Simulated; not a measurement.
Q: EuO (rock salt, Fm-3m) is relaxed with plane-wave PAW PBE. What lattice parameters of the conventional cell result?

A: a = 5.062 Å.

These are the values of the symmetrised cell.

Q: Is it a metal or does it have a gap at this level?

A: No gap at this level.

Measured, for comparison: gap (eV) 1.12 [compiled measured gap; temperature not stated; sources disagree; as given in Manish Kothakonda, Aaron D. Kaplan, Eric B. Isaacs et al., ACS Materials Au (2022), arXiv:2208.02841] against 0.00 (no spin–orbit coupling); a (Å) 5.127 [0 K or low temperature; 10 K; as given in arXiv:1203.6771] against 5.062. The calculation is for a static lattice.

The cell was relaxed with PBE under the symmetry of its start. Magnetic state: ferromagnetic, chosen from 3 collinear starts compared on coarse meshes (ties went to the first, and starts can fall back to one state), not a proven ground state. Textbook magnetic order: ferromagnetic. The 4f shell is in the valence, and the state reached may lie above the lowest one. No Hubbard U is applied. Spin–orbit coupling is left out wherever it is not named.

Potentials: the later of the program's two PAW sets.
